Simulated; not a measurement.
For zinc-blende CdS (metastable phase), PBEsol-D3(BJ) (plane waves, PAW) gives:

| Quantity | Value |
|---|---|
| lattice parameter a | 5.769 Å |
| bulk modulus B0 | 66.3 GPa |
| cohesive energy | 3.20 eV/atom |

Task: What does r²SCAN (PAW) give for the same quantities?

Result: 
- lattice constant a: 5.878 Å (grows by 1.9 %)
- bulk modulus: 60.5 GPa (shrinks by 8.7 %)
- cohesive energy: 2.82 eV/atom (falls by 0.38 eV/atom)

For comparison: lattice constant a 5.832 Å (measured, room temperature, no zero-point or thermal correction, sources range from 5.818 to 5.832; as tabulated in arXiv:1206.3780); cohesive energy 2.87 eV/atom (measured, zero-point energy (9/8 kB θD) added and atomic spin-orbit splittings removed, spin-orbit-averaged atoms; as tabulated in Albrecht et al. (1997), arXiv:cond-mat/9706128).

Changes are worked out from the printed values.

Unless a cell is named, each level is at its own relaxed cell (PBEsol-D3(BJ) 24.00, r²SCAN 25.38 Å³/atom).

The program's density-functional and Hartree–Fock values are scalar-relativistic unless marked +SOC, with PAW data made under PBE.
